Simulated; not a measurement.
For 1T (CdI2-type) TiSe2 (undistorted form, which takes a superstructure on cooling), PBEsol (plane waves, PAW) gives:

* **lattice parameter a**: 3.472 Å
* **c axis length**: 5.963 Å

**Question.** What does Hartree–Fock (plane waves, PAW) give for the same quantities?

**Answer.** 
- lattice constant a: 3.707 Å (increases by 6.8 %)
- lattice parameter c: no well-defined value. Hartree–Fock lacks dispersion, so the layers hardly bind and the energy is almost flat in their spacing. The relaxation stopped at about 8.0 Å, and the energy still falls very slightly at larger volume.

For comparison: lattice constant a 3.536 Å (measured, temperature not stated, not corrected to a static lattice; as tabulated in Björkman (2014), arXiv:1406.2436); lattice parameter c 5.996 Å (measured, temperature not stated, zero-point anharmonic expansion removed (computed with revB86b-DF2); no thermal correction; as tabulated in Björkman (2014), arXiv:1406.2436).

Changes are worked out from the printed values.

Unless a cell is named, each level is at its own relaxed cell (PBEsol 20.75, Hartree–Fock 31.82 Å³/atom, where its relaxation stopped).

Caveats: the cell comes from a level without a dispersion term, which matters for the spacing of layers, chains or molecules (PBEsol, Hartree–Fock). The program's density-functional and Hartree–Fock values are scalar-relativistic unless marked +SOC, with PAW data made under PBE.
